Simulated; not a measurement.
# The cluster Au2O: one molecule under many settings

How do the results and run time of the cluster Au2O respond when the settings are drawn wide?

Program: an electronic-structure code, Gaussian basis. Level of theory: the settings change from run to run. These are calculated values, not measurements.

### 1 The geometry

The geometry comes from an earlier relaxation with r2SCAN-D4 in a triple-zeta def2 set; it is a stationary point. Au takes a core potential in def2 sets; no spin-orbit term is included.

3 atoms, charge 0, spin multiplicity 1.

Atoms are counted from 1 here; the program's logs count them from 0.

Bond lengths: Au1–O3 1.941 Å, Au2–O3 1.941 Å. Angles: Au1–O3–Au2 100.6°.

### 2 wB97X-V/def2-mTZVP

Options: atoms shaken by 0.08 Å, the search for lower states set to light.

File in.yaml:

```yaml
crystal:
  periodic: [false, false, false]
  atoms:
    - {symbol: Au, position_ang: [-0.543332, 0.933223, 0.957009]}
    - {symbol: Au, position_ang: [0.317143, -0.428870, -1.306845]}
    - {symbol: O, position_ang: [0.335543, -0.398982, 0.409150]}
basis:
  gaussian: {orbitals: def2-mTZVP}
hamiltonian: {xc: {name: wB97X-V}}
scf: {lower_state_search: light}
output: {forces: true}
```

Run with:

```bash
> dft run in.yaml --threads 2 --pin off --events-out ev --progress --plain --max-ram 4352MiB
```

Output (excerpt; [...] marks lines left out):

```text
Functional definition: wB97X-V
  name "wB97X-V"
  cite "Mardirossian & Head-Gordon, Phys. Chem. Chem. Phys. 16, 9904 (2014) doi:10.1039/C3CP54374A"
  cite "Becke, J. Chem. Phys. 107, 8554 (1997) doi:10.1063/1.475007"
  cite "Vydrov & Van Voorhis, J. Chem. Phys. 133, 244103 (2010) doi:10.1063/1.3521275"
[...]
      + integral(e_c_pw_opposite_spin*poly(b97_u_opposite, cos0, cos1)) + vv10(b, c)
1068 factors; integrals over basis functions are off by at most 2.5e-4 eV
258 factors; integrals over basis functions are off by at most 1.2e-5 eV
[...]
mean field -9427.51010335 eV, -346.4546061023 hartree, gradient 7.7e-5 eV, S^2 0.000000; 0 other end points of the search recorded, 0 dependent functions left out
[...]
reference -9427.51010152 eV, -346.4546060351 hartree; 23, 23 occupied and 73, 73 virtual orbitals, 1068 factors
Total energy: -9427.51010152 eV, -346.4546060351 hartree
Atom 0 at    -0.543332     0.933223     0.957009 Å, force    -5.717954     8.684122     4.066864 eV/Å
Atom 1 at     0.317143    -0.428870    -1.306845 Å, force     0.156173    -0.549108    -9.436853 eV/Å
Atom 2 at     0.335543    -0.398982     0.409150 Å, force     5.561781    -8.135014     5.369988 eV/Å
Dipole moment:    -0.207971     0.300922    -0.298577 e Å
```

It took 12 s on 2 threads of Arm Neoverse V1, shared host.

Largest force 11.223 eV/Å, dipole 2.27 D.

### 3 B97M-V/def2-SVPD

This run has multiplicity 3.

File in.yaml:

```yaml
crystal:
  periodic: [false, false, false]
  atoms:
    - {symbol: Au, position_ang: [-0.662203, 0.990674, 0.990848]}
    - {symbol: Au, position_ang: [0.252530, -0.448834, -1.461787]}
    - {symbol: O, position_ang: [0.409673, -0.541840, 0.470939]}
basis:
  gaussian: {orbitals: def2-SVPD}
magnetization: {spin_polarized: true, initial_magnetization: 2}
hamiltonian: {xc: {name: B97M-V}}
scf: {omitted_lower_state_checks: [starts]}
```

The command is unchanged.

Output (excerpt; [...] marks lines left out):

```text
Functional definition: B97M-V
  name "B97M-V"
  cite "Mardirossian & Head-Gordon, J. Chem. Phys. 142, 074111 (2015) doi:10.1063/1.4907719"
  cite "Becke, J. Chem. Phys. 107, 8554 (1997) doi:10.1063/1.475007"
  cite "Vydrov & Van Voorhis, J. Chem. Phys. 133, 244103 (2010) doi:10.1063/1.3521275"
  # Of w^i u^j: cxij and so on, Table III.
[...]
  gx(w, u) = cx00 + cx01*u + cx02*u^2 + (cx10 + cx11*u)*w
  gss(w, u) = css00 + css02*u^2 + css10*w + (css32*w^3 + css42*w^4)*u^2
  gos(w, u) = cos00 + cos01*u + cos03*u^3 + cos10*w + cos32*w^3*u^2
[...]
      + integral(e_c_pw_mod_opposite_spin*gos(b97_w_opposite, b97_u_opposite)) + vv10(b, c)
[...]
839 factors; their error is unknown
[...]
mean field -9427.95458405 eV, -346.4709404667 hartree, gradient 9.4e-6 eV, S^2 2.023356; 0 other end points of the search recorded, 0 dependent functions left out
reference -9427.95463639 eV, -346.4709423902 hartree; 24, 22 occupied and 69, 71 virtual orbitals, 839 factors
Total energy: -9427.95463639 eV, -346.4709423902 hartree
Checks for a lower state left out: starts
```

It took 19 s on 2 threads of Arm Neoverse V1, shared host.

⟨S²⟩ 2.023.

### 4 wPBEh/def2-SVP

Set apart from the defaults: coordinates scaled by 1.25.

File in.yaml:

```yaml
crystal:
  periodic: [false, false, false]
  atoms:
    - {symbol: Au, position_ang: [-0.827753, 1.238343, 1.238560]}
    - {symbol: Au, position_ang: [0.315662, -0.561043, -1.827234]}
    - {symbol: O, position_ang: [0.512091, -0.677300, 0.588674]}
basis:
  gaussian: {orbitals: def2-SVP}
hamiltonian: {xc: {name: wPBEh}}
scf: {omitted_lower_state_checks: [starts]}
output: {forces: true}
```

Launched as before.

Output (excerpt; [...] marks lines left out):

```text
Functional definition: wPBEh
  name "wPBEh"
  cite "Heyd, Scuseria & Ernzerhof, J. Chem. Phys. 118, 8207 (2003) doi:10.1063/1.1564060"
  cite "Krukau, Vydrov, Izmaylov & Scuseria, J. Chem. Phys. 125, 224106 (2006) doi:10.1063/1.2404663"
  cite "Heyd & Scuseria, J. Chem. Phys. 120, 7274 (2004) doi:10.1063/1.1668634"
  cite "Ernzerhof & Perdew, J. Chem. Phys. 109, 3313 (1998) doi:10.1063/1.476928"
  cite "Perdew, Burke & Ernzerhof, Phys. Rev. Lett. 77, 3865 (1996) doi:10.1103/PhysRevLett.77.3865"
  parent pbe
[...]
778 factors; integrals over basis functions are off by at most 5.7e-4 eV
70 factors; integrals over basis functions are off by at most 6.8e-6 eV
[...]
mean field -9425.72374100 eV, -346.3889584969 hartree, gradient 1.0e-5 eV, S^2 0.000000; 0 other end points of the search recorded, 0 dependent functions left out
[...]
reference -9425.72378267 eV, -346.3889600280 hartree; 23, 23 occupied and 55, 55 virtual orbitals, 778 factors
Total energy: -9425.72378267 eV, -346.3889600280 hartree
Atom 0 at    -0.827753     1.238343     1.238560 Å, force     1.516267    -2.177646    -0.884387 eV/Å
Atom 1 at     0.315662    -0.561043    -1.827234 Å, force     0.144488    -0.018936     2.792910 eV/Å
Atom 2 at     0.512091    -0.677300     0.588674 Å, force    -1.660755     2.196581    -1.908523 eV/Å
Dipole moment:    -0.354658     0.469075    -0.407720 e Å
Checks for a lower state left out: starts
```

It took 2.1 s on 2 threads of Arm Neoverse V1, shared host.

Largest force 3.350 eV/Å, dipole 3.44 D.

### 5 wPBEh/def2-mTZVP

Set apart from the defaults: coordinates scaled by 1.12, a point charge of 0.50 e beside it.

File in.yaml:

```yaml
crystal:
  periodic: [false, false, false]
  atoms:
    - {symbol: Au, position_ang: [-0.741667, 1.109555, 1.109750]}
    - {symbol: Au, position_ang: [0.282833, -0.502694, -1.637201]}
    - {symbol: O, position_ang: [0.458833, -0.606861, 0.527452]}
basis:
  gaussian: {orbitals: def2-mTZVP, point_charges: [{charge: 0.50, position_ang: [3.643, 0.583, 0.503]}]}
hamiltonian: {xc: {name: wPBEh}}
scf: {omitted_lower_state_checks: [starts]}
output: {forces: true}
```

Same command.

Output (excerpt; [...] marks lines left out):

```text
Functional definition: wPBEh
  name "wPBEh"
  cite "Heyd, Scuseria & Ernzerhof, J. Chem. Phys. 118, 8207 (2003) doi:10.1063/1.1564060"
  cite "Krukau, Vydrov, Izmaylov & Scuseria, J. Chem. Phys. 125, 224106 (2006) doi:10.1063/1.2404663"
  cite "Heyd & Scuseria, J. Chem. Phys. 120, 7274 (2004) doi:10.1063/1.1668634"
  cite "Ernzerhof & Perdew, J. Chem. Phys. 109, 3313 (1998) doi:10.1063/1.476928"
  cite "Perdew, Burke & Ernzerhof, Phys. Rev. Lett. 77, 3865 (1996) doi:10.1103/PhysRevLett.77.3865"
  parent pbe
[...]
1068 factors; integrals over basis functions are off by at most 2.0e-4 eV
76 factors; integrals over basis functions are off by at most 3.0e-6 eV
[...]
mean field -9429.91289948 eV, -346.5429072315 hartree, gradient 4.8e-5 eV, S^2 0.000000; 0 other end points of the search recorded, 0 dependent functions left out
[...]
reference -9429.91294271 eV, -346.5429088199 hartree; 23, 23 occupied and 73, 73 virtual orbitals, 1068 factors
Total energy: -9429.91294271 eV, -346.5429088199 hartree
Atom 0 at    -0.741667     1.109555     1.109750 Å, force     1.137351    -1.676537    -0.712334 eV/Å
Atom 1 at     0.282833    -0.502694    -1.637201 Å, force     0.062242    -0.000463     2.178818 eV/Å
Atom 2 at     0.458833    -0.606861     0.527452 Å, force    -0.992288     1.771461    -1.485619 eV/Å
Dipole moment:    -0.572340     0.468322    -0.432520 e Å
Checks for a lower state left out: starts
```

Wall time 3.1 s (2 threads of Arm Neoverse V1, shared host).

Largest force 2.516 eV/Å, dipole 4.12 D.

### 6 All runs side by side

```tsv
level	charge	multiplicity	geometry	functions	energy (eV)	time
wB97X-V/def2-mTZVP	0	1	shaken	96	-9427.510	12 s
B97M-V/def2-SVPD	0	3	relaxed	93	-9427.955	19 s
wPBEh/def2-SVP	0	1	scaled	78	-9425.724	2.1 s
wPBEh/def2-mTZVP	0	1	scaled, point charge	96	-9429.913	3.1 s
```

### 7 Results

```
quantity                   value
    runs                       4
quickest   wPBEh/def2-SVP, 2.1 s
 slowest  B97M-V/def2-SVPD, 19 s
```

The runs differ in state or geometry as well as level, so their energies can't be set against each other. B97M-V/def2-SVPD took 9 times as long as wPBEh/def2-SVP. The jobs differ in tasks and options as well as level.
